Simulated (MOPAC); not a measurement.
# C2ClF3 (chlorotrifluoroethylene): MNDO

What is the adiabatic ionisation energy of C2ClF3 (chlorotrifluoroethylene) at MNDO? 

Program for the calculation: MOPAC 23.2.5.

6 further runs of the same task are left out: 1 that didn't finish, 5 set aside as unsound or not needed.

**Experimental background.**

CRC Handbook of Chemistry and Physics quotes, for the gas at 298.15 K: heat of formation -120.8 kcal/mol.

The results are compared with them further down.

## 1. Starting point

The species is C2ClF3 (6 atoms), meant as a singlet with charge 0. As SMILES, `FC(F)=C(F)Cl`. All atoms were displaced at random from a relaxed shape. The run starts from this shape.

Bond lengths: F1–C2 1.288 Å, C2–F3 1.302 Å, C2–C4 1.344 Å, C4–F5 1.333 Å, C4–Cl6 1.694 Å. Angles: F1–C2–F3 114.6°, F1–C2–C4 123.5°, F3–C2–C4 121.8°, C2–C4–F5 119.6°, C2–C4–Cl6 125.5°, F5–C4–Cl6 114.9°.

## 2. A structure relaxation at MNDO

The input, run.mop:

```
DISP GNORM=0.01 GRADIENTS PRECISE CYCLES=300 MNDO THREADS=1 AUX(PRECISION=6)
C2ClF3 optimise
FC(F)=C(F)Cl
F      0.747002    -1.644205     0.117420
C     -0.082548    -0.667188     0.249161
F     -1.181922    -0.969883     0.878377
C      0.137865     0.565372    -0.239615
F      1.276160     0.824938    -0.883530
Cl    -0.922732     1.879113    -0.106863
```

Launch:

```
mopac run.mop
```

run.out:

```text
MOPAC v23.2.5
MNDO CALCULATION RESULTS
[...]
 *  GNORM      - EXIT WHEN GRADIENT NORM DROPS BELOW 0.010
[...]
           Empirical Formula: C2 F3 Cl  =     6 atoms
      MOLECULAR POINT GROUP   :   Cs
[...]
 CYCLE:     1 TIME:   0.008 TIME LEFT:  2.00D  GRAD.:   128.033 HEAT: -126.1426
[...]
 CYCLE:    21 TIME:   0.000 TIME LEFT:  2.00D  GRAD.:     0.003 HEAT: -130.9708
[...]
     SCF FIELD WAS ACHIEVED
[...]
                              SUM =       -130.97081 KCAL/MOL = FINAL HEAT OF FORMATION
          TOTAL ENERGY            =      -2048.38521 EV
          ELECTRONIC ENERGY       =      -5134.39622 EV
          CORE-CORE REPULSION     =       3086.01101 EV
          COSMO AREA              =        114.85 SQUARE ANGSTROMS
          COSMO VOLUME            =        100.41 CUBIC ANGSTROMS
          GRADIENT NORM           =          0.00294          =       0.00120 PER ATOM
          IONIZATION POTENTIAL    =         10.690515 EV
          HOMO LUMO ENERGIES (EV) =        -10.691 -1.170
          NO. OF FILLED LEVELS    =         18
          MOLECULAR WEIGHT        =        116.4702         POINT GROUP:  Cs
[...]
                             CARTESIAN COORDINATES
   1    F        0.734106124    -1.698199434     0.143772423
   2    C       -0.087399789    -0.669971816     0.244232360
   3    F       -1.181559262    -1.014637604     0.893108470
   4    C        0.173851962     0.584166119    -0.262807411
   5    F        1.289612971     0.855577642    -0.900439655
   6   Cl       -0.941527694     1.919652624    -0.108191432
           Empirical Formula: C2 F3 Cl  =     6 atoms
      MOLECULAR POINT GROUP   :   Cs
[...]
              NET ATOMIC CHARGES AND DIPOLE CONTRIBUTIONS
  ATOM NO.   TYPE          CHARGE      No. of ELECS.   s-Pop       p-Pop
    1          F          -0.149099        7.1491     1.87904     5.27006
    2          C           0.326615        3.6734     1.12668     2.54671
    3          F          -0.145304        7.1453     1.87790     5.26740
    4          C           0.117524        3.8825     1.16506     2.71741
    5          F          -0.129256        7.1293     1.87510     5.25416
    6         Cl          -0.020480        7.0205     1.98310     5.03738
 DIPOLE           X         Y         Z       TOTAL
 POINT-CHG.    -0.448     0.483     0.078     0.663
 HYBRID        -0.033    -0.017     0.021     0.043
 SUM           -0.481     0.466     0.100     0.677
[...]
 * JOB ENDED NORMALLY *
[...]
```

Wall time 0.08 s (1 thread of Arm Neoverse N1, shared host).

Steps, from the record of the run:

```csv
step,energy from the first frame kept (eV),largest force (eV/Å)
0,0.0000,3.5634
1,-0.0206,4.7255
2,-0.1014,2.8122
3,-0.1461,3.4283
4,-0.1914,1.3388
5,-0.2037,0.7600
6,-0.2053,0.7038
7,-0.2059,0.4548
8,-0.2085,0.2401
9,-0.2091,0.0515
10,-0.2092,0.0210
11,-0.2092,0.0270
12,-0.2093,0.0246
13,-0.2093,0.0136
14,-0.2094,0.0076
15,-0.2094,0.0051
16,-0.2094,0.0020
17,-0.2094,0.0024
18,-0.2094,0.0016
19,-0.2094,0.0004
20,-0.2094,0.0001
```

After the run. Bond lengths: F1–C2 1.320 Å, C2–F3 1.318 Å, C2–C4 1.378 Å, C4–F5 1.313 Å, C4–Cl6 1.747 Å. Angles: F1–C2–F3 110.5°, F1–C2–C4 124.3°, F3–C2–C4 125.2°, C2–C4–F5 121.9°, C2–C4–Cl6 122.8°, F5–C4–Cl6 115.3°.

## 3. The doublet cation: a geometry optimisation at MNDO

The input, mol.mop:

```
MNDO DISP CHARGE=1 GNORM=0.05 CYCLES=300 DOUBLET AUX(PRECISION=6) T=10M THREADS=1
C2ClF3, MNDO

F      0.734106 1    -1.698199 1     0.143772 1
C     -0.087400 1    -0.669972 1     0.244232 1
F     -1.181559 1    -1.014638 1     0.893108 1
C      0.173852 1     0.584166 1    -0.262807 1
F      1.289613 1     0.855578 1    -0.900440 1
Cl    -0.941528 1     1.919653 1    -0.108191 1
```

Launch:

```
mopac mol.mop
```

mol.out:

```text
MOPAC v23.2.5
MNDO CALCULATION RESULTS
[...]
 *  GNORM      - EXIT WHEN GRADIENT NORM DROPS BELOW 0.050
[...]
           Empirical Formula: C2 F3 Cl  =     6 atoms
      MOLECULAR POINT GROUP   :   Cs
[...]
 CYCLE:     1 TIME:   0.000 TIME LEFT: 10.00M  GRAD.:   227.818 HEAT:  109.7734
[...]
 CYCLE:    34 TIME:   0.000 TIME LEFT: 10.00M  GRAD.:     0.046 HEAT:  102.5648
[...]
     SCF FIELD WAS ACHIEVED
[...]
                              SUM =        102.56479 KCAL/MOL = FINAL HEAT OF FORMATION
          TOTAL ENERGY            =      -2038.25814 EV
          ELECTRONIC ENERGY       =      -5124.83453 EV
          CORE-CORE REPULSION     =       3086.57639 EV
          COSMO AREA              =        114.98 SQUARE ANGSTROMS
          COSMO VOLUME            =        100.43 CUBIC ANGSTROMS
          GRADIENT NORM           =          0.04611          =       0.01882 PER ATOM
          IONIZATION POTENTIAL    =         17.405175 EV
          ALPHA SOMO LUMO (EV)    =        -17.405 -8.986
          BETA  SOMO LUMO (EV)    =        -19.684 -9.560
          NO. OF ALPHA ELECTRONS  =         18
          NO. OF BETA  ELECTRONS  =         17
          MOLECULAR WEIGHT        =        116.4702         POINT GROUP:  Cs
[...]
                             CARTESIAN COORDINATES
   1    F        0.736623194    -1.696002953     0.144557917
   2    C       -0.092881867    -0.711214659     0.259638829
   3    F       -1.176436103    -1.022682680     0.890469907
   4    C        0.173404270     0.637480720    -0.278623162
   5    F        1.286369719     0.840155376    -0.896572384
   6   Cl       -0.941295276     1.928197722    -0.109428120
           Empirical Formula: C2 F3 Cl  =     6 atoms
      MOLECULAR POINT GROUP   :   Cs
[...]
              NET ATOMIC CHARGES AND DIPOLE CONTRIBUTIONS
  ATOM NO.   TYPE          CHARGE      No. of ELECS.   s-Pop       p-Pop
    1          F          -0.027963        7.0280     1.87566     5.15230
    2          C           0.575500        3.4245     1.16751     2.25699
    3          F          -0.027785        7.0278     1.87489     5.15289
    4          C           0.290873        3.7091     1.21561     2.49351
    5          F          -0.013627        7.0136     1.87180     5.14183
    6         Cl           0.203002        6.7970     1.98652     4.81048
 DIPOLE           X         Y         Z       TOTAL
 POINT-CHG.    -0.285    -0.197     0.203     0.402
 HYBRID         0.048    -0.212     0.041     0.221
 SUM           -0.238    -0.409     0.244     0.532
[...]
                    (S**2)  =    0.752391
[...]
 * JOB ENDED NORMALLY *
[...]
```

Wall time 0.14 s (1 thread of Arm Neoverse N1, shared host).

Step by step:

```csv
step,energy from the first frame kept (eV),largest force (eV/Å)
0,0.0000,6.8597
2,-0.2908,1.4026
4,-0.3112,0.2581
6,-0.3121,0.1605
8,-0.3125,0.0181
10,-0.3126,0.0203
12,-0.3126,0.0042
14,-0.3126,0.0029
16,-0.3126,0.0018
18,-0.3126,0.0035
20,-0.3126,0.0034
22,-0.3126,0.0042
24,-0.3126,0.0026
26,-0.3126,0.0017
28,-0.3124,0.0414
30,-0.3126,0.0055
32,-0.3126,0.0034
33,-0.3126,0.0011
```

After the run. Bond lengths: F1–C2 1.293 Å, C2–F3 1.292 Å, C2–C4 1.476 Å, C4–F5 1.289 Å, C4–Cl6 1.714 Å. Angles: F1–C2–F3 113.5°, F1–C2–C4 123.2°, F3–C2–C4 123.3°, C2–C4–F5 118.3°, C2–C4–Cl6 122.3°, F5–C4–Cl6 119.4°.

## 4. Results

Level: MNDO.

```
                                                               quantity            value
                                   run 1, MNDO: total energy at the end     -75.27677 Eh
                                             run 1, MNDO: dipole moment           0.68 D
                                               run 1, MNDO: HOMO energy        -10.69 eV
                                               run 1, MNDO: LUMO energy         -1.17 eV
                                             run 1, MNDO: HOMO–LUMO gap          9.52 eV
                                         run 1, MNDO: heat of formation  -131.0 kcal/mol
                                doublet cation: total energy at the end     -74.90461 Eh
                             doublet cation: HOMO energy (over α and β)        -17.41 eV
                             doublet cation: LUMO energy (over α and β)         -9.56 eV
                                      doublet cation: heat of formation   102.6 kcal/mol
                                                   doublet cation: ⟨S²⟩            0.752
adiabatic ionisation energy (to the doublet cation, no zero-point term)        10.127 eV
```

In words: The adiabatic ionisation energy (to the doublet cation, no zero-point term) is 10.13 eV (977 kJ/mol). The optimisation (run 1, MNDO) took 20 steps and changed the energy by -0.209 eV. The measured heat of formation at 298 K is -120.8 kcal/mol (CRC Handbook of Chemistry and Physics); the method is off by -10.2 kcal/mol. The optimisation (doublet cation) took 33 steps and changed the energy by -0.313 eV.
